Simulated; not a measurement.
# Li2 (lithium dimer): a chain of runs

We compute a geometry optimisation (singlet Li2, revPBE0/def2-mTZVP), then vibrational wavenumbers (singlet Li2, revPBE0/def2-mTZVP), then the energy (singlet Li2, CCSD(T)/3-21G), then the energy (doublet [Li2]+, UCCSD(T)/3-21G), then a geometry optimisation (doublet [Li2]+, U-revPBE0/def2-mTZVP) of Li2. 

Program for the calculation: unnamed code.

**The experiment to reproduce.**

NIST CCCBDB quotes, for the gas: adiabatic ionisation energy 5.11 eV.

Huber and Herzberg, Constants of Diatomic Molecules quotes, for the gas: bond length 2.6729 Å; harmonic wavenumber 351.43 cm⁻¹.

How close the calculation comes is told below.

## 1. The molecule

Li2 has 2 atoms, charge 0, and is taken as a singlet. As SMILES, `[Li][Li]`. All atoms were displaced at random from a relaxed shape. The run starts from this shape.

Bond lengths: Li1–Li2 2.647 Å.

## 2. A structure relaxation at revPBE0/def2-mTZVP (run 1)

File run.yaml:

```yaml
crystal:
  periodic: [false, false, false]
  atoms:
    - {symbol: Li, position_ang: [-0.040891, 0.118625, -0.052463]}
    - {symbol: Li, position_ang: [-0.148570, -0.110412, 2.582138]}
basis:
  gaussian: {orbitals: def2-mTZVP}
hamiltonian: {xc: {name: revPBE0}}
relax: {}
```

Run with:

```console
$ dft run run.yaml --threads 1 --pin off --max-ram 2610MiB --events-out events.jsonl --progress --plain --runs-dir runs
```

The program printed:

```text
Warning: RAYON_NUM_THREADS=1 ignored (pool sized by the plan → 1); use --threads N
The last accepted step is kept in runs//last_step.txt (removed where the run ends without a failure and the disk answers)
[... 34 lines left out ...]
Total energy: -408.18743711 eV, -15.0006116343 hartree
[... 2 lines left out ...]
Dipole moment:     0.000000    -0.000000     0.000000 e Å
```

Run time: 1.1 s. Hardware: 1 thread of Arm Neoverse V1, shared host.

The path in brief:

```csv
step,energy from the first frame kept (eV),largest force (eV/Å)
1,0.0000,0.1611
2,-0.0067,0.0547
3,-0.0077,0.0051
```

After the run. Bond lengths: Li1–Li2 2.742 Å.

## 3. The harmonic vibrations at revPBE0/def2-mTZVP (run 2)

File input.yaml:

```yaml
crystal:
  periodic: [false, false, false]
  atoms:
    - {symbol: Li, position_ang: [-0.038945, 0.122765, -0.100081]}
    - {symbol: Li, position_ang: [-0.150516, -0.114552, 2.629756]}
basis:
  gaussian:
    orbitals: def2-mTZVP
hamiltonian:
  xc: {name: revPBE0}
phonons:
  amplitude: 0.01
  temperatures:
    t_min: 298.15
    t_max: 298.15
    t_step: 1
```

Run with:

```console
$ dft run input.yaml --threads 1 --pin off --max-ram 2610MiB --events-out events.jsonl --progress --plain --runs-dir runs
```

The program printed:

```text
Warning: RAYON_NUM_THREADS=1 ignored (pool sized by the plan → 1); use --threads N
[... 47 lines left out ...]
Total energy: -408.18743711 eV, -15.0006116345 hartree
[... 2 lines left out ...]
Dipole moment:     0.000000     0.000000     0.000000 e Å
Vibrations: 340.00 cm⁻¹, zero-point energy 0.021077 eV
```

Wall time 1.5 s (1 thread of Arm Neoverse V1, shared host).

## 4. A single-point energy at CCSD(T)/3-21G (run 3)

File molecule.yaml:

```yaml
crystal:
  periodic: [false, false, false]
  atoms:
    - {symbol: Li, position_ang: [-0.038945, 0.122765, -0.100081]}
    - {symbol: Li, position_ang: [-0.150516, -0.114552, 2.629756]}
basis:
  gaussian:
    orbitals: 3-21G.json
output: {orbitals: {seedname: orbitals}}
correlation:
  method: ccsd_t
scf:
  omitted_lower_state_checks: [cluster_reference]
```

The basis set 3-21G is read from a file made from the Basis Set Exchange's data (not shown).

Run with:

```console
$ dft run molecule.yaml --threads 1 --pin off --max-ram 2610MiB --events-out events.jsonl --progress --plain --runs-dir runs
```

The program printed (excerpt; [...] marks lines left out):

```text
Warning: RAYON_NUM_THREADS=1 ignored (pool sized by the plan → 1); use --threads N
Functional definition: HF
  name "HF"
[...]
234 factors; integrals over basis functions are off by at most 1.5e-4 eV
[...]
mean field -401.88766992 eV, -14.7690994604 hartree, gradient 9.9e-6 eV, S^2 0.000000; 0 other end points of the search recorded, 0 dependent functions left out; unrestricted orbitals would lower it
reference -401.88766992 eV, -14.7690994604 hartree; 3, 3 occupied and 15, 15 virtual orbitals, 234 factors
second order -0.44673251 eV of doubles, -0.00000000 eV of singles
cycle   1  -0.60278765 eV  change   -1.6e-1 eV  update   7.3e-2
[...]
cycle  10  -0.75136680 eV  change   -3.1e-6 eV  update   2.9e-6
perturbative correction -0.00130270 eV, -0.0000478733 hartree
Total energy: -402.64033942 eV, -14.7967595543 hartree
Checks for a lower state left out: cluster_reference
```

Wall time 0.12 s (1 thread of Arm Neoverse V1, shared host).

## 5. The doublet cation: the energy at UCCSD(T)/3-21G (run 4)

Edit molecule.yaml of step 4 so:

```diff
@@ -8,5 +8,8 @@
     orbitals: 3-21G.json
-output: {orbitals: {seedname: orbitals}}
 correlation:
   method: ccsd_t
+magnetization:
+  spin_polarized: true
+  initial_magnetization: 1
+total_charge: 1
 scf:
```

The basis set 3-21G is read from a file made from the Basis Set Exchange's data (not shown).

Run with:

```console
$ dft run molecule.yaml --threads 1 --pin off --max-ram 2610MiB --events-out events.jsonl --progress --plain --runs-dir runs
```

The program printed (excerpt; [...] marks lines left out):

```text
Warning: RAYON_NUM_THREADS=1 ignored (pool sized by the plan → 1); use --threads N
[... 2 set-up lines as earlier in the session ...]
[...]
234 factors; integrals over basis functions are off by at most 1.5e-4 eV
[...]
mean field -397.59104670 eV, -14.6112014694 hartree, gradient 8.8e-6 eV, S^2 0.750003; 0 other end points of the search recorded, 0 dependent functions left out
reference -397.59104670 eV, -14.6112014694 hartree; 3, 2 occupied and 15, 16 virtual orbitals, 234 factors
second order -0.01461815 eV of doubles, -0.00000000 eV of singles
cycle   1  -0.01489089 eV  change   -2.7e-4 eV  update   2.0e-3
[...]
cycle   5  -0.01529228 eV  change    2.0e-7 eV  update   6.2e-6
perturbative correction -0.00002689 eV, -0.0000009882 hartree
Total energy: -397.60636587 eV, -14.6117644385 hartree
Checks for a lower state left out: cluster_reference
```

Wall time 0.18 s (1 thread of Arm Neoverse V1, shared host).

## 6. The doublet cation: a geometry optimisation at U-revPBE0/def2-mTZVP (run 5)

File in.yaml:

```yaml
crystal:
  periodic: [false, false, false]
  atoms:
    - symbol: Li
      position_ang: [-0.038945, 0.122765, -0.100081]
    - symbol: Li
      position_ang: [-0.150516, -0.114552, 2.629756]
basis:
  gaussian: {orbitals: def2-mTZVP}
total_charge: 1
magnetization: {spin_polarized: true, initial_magnetization: 1}
hamiltonian: {xc: {name: revPBE0}}
relax: {}
```

Run with:

```console
$ dft run in.yaml --threads 1 --pin off --max-ram 2610MiB --events-out events.jsonl --progress --plain --runs-dir runs
```

The program printed (excerpt; [...] marks lines left out):

```text
Warning: RAYON_NUM_THREADS=1 ignored (pool sized by the plan → 1); use --threads N
[... 1 set-up line as earlier in the session ...]
[... 34 lines left out ...]
Total energy: -403.01975729 eV, -14.8107029040 hartree
[... 2 lines left out ...]
Dipole moment:     0.000000     0.000000    -0.000000 e Å
```

Wall time 1.6 s (1 thread of Arm Neoverse V1, shared host).

The path in brief:

```csv
step,energy from the first frame kept (eV),largest force (eV/Å)
1,0.0000,0.4207
2,-0.0482,0.1757
3,-0.0614,0.0011
```

After the run. Bond lengths: Li1–Li2 3.067 Å.

## 7. Results

| quantity | value |
| --- | --- |
| run 1, revPBE0/def2-mTZVP: total energy at the end | -15.00061 Eh |
| run 1, revPBE0/def2-mTZVP: dipole moment | 0.00 D |
| run 1, revPBE0/def2-mTZVP: bond length | 2.742 Å |
| run 2, revPBE0/def2-mTZVP: largest force on an atom | 0.005 eV/Å |
| run 2, revPBE0/def2-mTZVP: harmonic wavenumber | 340 cm⁻¹ |
| run 2, revPBE0/def2-mTZVP: zero-point energy | 2.0 kJ/mol |
| run 3, CCSD(T)/3-21G: total energy | -14.79676 Eh |
| run 3, CCSD(T)/3-21G: HOMO energy (Hartree–Fock orbitals) | -4.86 eV |
| run 3, CCSD(T)/3-21G: LUMO energy (Hartree–Fock orbitals) | 0.26 eV |
| run 3, CCSD(T)/3-21G: HOMO–LUMO gap (Hartree–Fock orbitals) | 5.12 eV |
| run 3, CCSD(T)/3-21G: correlation energy | -27.7 mEh |
| run 3, CCSD(T)/3-21G: (T) correction | -0.05 mEh |
| run 3, CCSD(T)/3-21G: T1 diagnostic | 0.011 |
| doublet cation, run 4: total energy | -14.61176 Eh |
| doublet cation, run 4: correlation energy | -0.6 mEh |
| doublet cation, run 4: (T) correction | 0.00 mEh |
| doublet cation, run 4: ⟨S²⟩ of the reference determinant | 0.750 |
| doublet cation, run 4: T1 diagnostic | 0.000 |
| doublet cation, run 5: total energy at the end | -14.81070 Eh |
| doublet cation, run 5: bond length | 3.067 Å |
| doublet cation, run 5: ⟨S²⟩ | 0.750 |
| vertical ionisation energy (to the doublet cation), CCSD(T)/3-21G | 5.034 eV |
| adiabatic ionisation energy (to the doublet cation, no zero-point term), revPBE0/def2-mTZVP | 5.168 eV |

**Reading.** At CCSD(T)/3-21G: removing an electron at fixed nuclei costs 5.03 eV (116 kcal/mol). At revPBE0/def2-mTZVP: the adiabatic ionisation energy (to the doublet cation, no zero-point term) is 5.17 eV (499 kJ/mol). The measured adiabatic value is 5.11 eV (NIST CCCBDB), which includes the change in zero-point energy. The optimisation (run 1, revPBE0/def2-mTZVP) took 2 steps and changed the energy by -0.008 eV. The one mode (run 2, revPBE0/def2-mTZVP) is real, so the shape is a minimum at this level. At revPBE0/def2-mTZVP: The measured harmonic wavenumber is 351 cm⁻¹ (Huber and Herzberg, Constants of Diatomic Molecules); the computed value is 11 cm⁻¹ (3 %) too low.
